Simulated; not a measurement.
A calculation on 1T (CdI2-type) PtSe2 returned lattice constant a 3.757 Å, lattice parameter c 4.882 Å.

For reference: lattice constant a 3.727 Å (measured, temperature not stated, no zero-point or thermal correction; as tabulated in Björkman (2014), arXiv:1406.2436); lattice parameter c 5.074 Å (measured, temperature not stated, zero-point anharmonic expansion removed (computed with revB86b-DF2); no thermal correction; as tabulated in Björkman (2014), arXiv:1406.2436).

### Question
Which level of theory produced these numbers?
(A) B3LYP (VWN-RPA form)
(B) rVV10
(C) PBEsol+SOC
(D) LDA

### Answer
C, PBEsol+SOC

The others give: LDA 3.741 Å, 4.762 Å; rVV10 3.826 Å, 5.150 Å; B3LYP (VWN-RPA form) 3.756 Å, 9.103 Å. B3LYP hardly binds the layers, so its c is only where the relaxation stopped on a nearly flat energy curve, not a well-defined equilibrium spacing.

Unless a cell is named, each level is at its own relaxed cell (B3LYP (VWN-RPA form) 37.07, LDA 19.24, PBEsol+SOC 19.89, rVV10 21.76 Å³/atom).

Caveats: LDA has no dispersion term either, though it tends to give short spacings of layers, chains or molecules (LDA); the cell comes from a level without a dispersion term, which matters for the spacing of layers, chains or molecules (B3LYP (VWN-RPA form), PBEsol+SOC). The program's density-functional and Hartree–Fock values are scalar-relativistic unless marked +SOC, with PAW data made under PBE.
